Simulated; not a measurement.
System: rutile GeO2. Method: PBE (PAW).

Settings: plane-wave cutoff 520 eV, 8×8×12 k mesh (along the axes of the cell as run), Fermi–Dirac smearing 0.01 eV, scalar-relativistic PAW data made under PBE.

Shape and atoms are relaxed at each volume.

The direct gap at Γ against volume; x = 100 ln(V/9.750 Å³). One gap is withheld.

| V (Å³/atom) | x | gap (eV) |
|---|---|---|
| 9.360 | -4.08 | 1.681 |
| 9.555 | -2.02 | 1.442 |
| 9.750 | 0.00 | 1.228 |
| 9.945 | 1.98 | 1.041 |
| 10.140 | 3.92 | ? |

### Question
Fit a straight line to the rows shown, give the volume deformation potential and predict the withheld gap.

### Answer
Means of the 4 rows: x̄ = -1.030, ȳ = 1.3480 eV. Σ(x − x̄)(y − ȳ) = -2.1564 and Σ(x − x̄)² = 20.404, so the slope is -0.1057 eV per unit of x, and dE_g/d ln V = -10.6 eV. At x = 3.92: 1.3480 + (-0.1057) × (3.92 − (-1.030)) = 0.825 eV. The run gives 0.883 eV, 0.058 eV above the line, as the curve bends the same way over all rows.

Measured, for comparison: band gap 4.68 eV (temperature not stated, not corrected to a static lattice, direct (forbidden), UV absorption; as tabulated in Mengle et al. (2019), arXiv:1905.10301).

Spin–orbit coupling is not included.

Note: the bulk modulus comes from volumes at which shape and atoms were relaxed.

The program is a quantum-chemistry and plane-wave code.
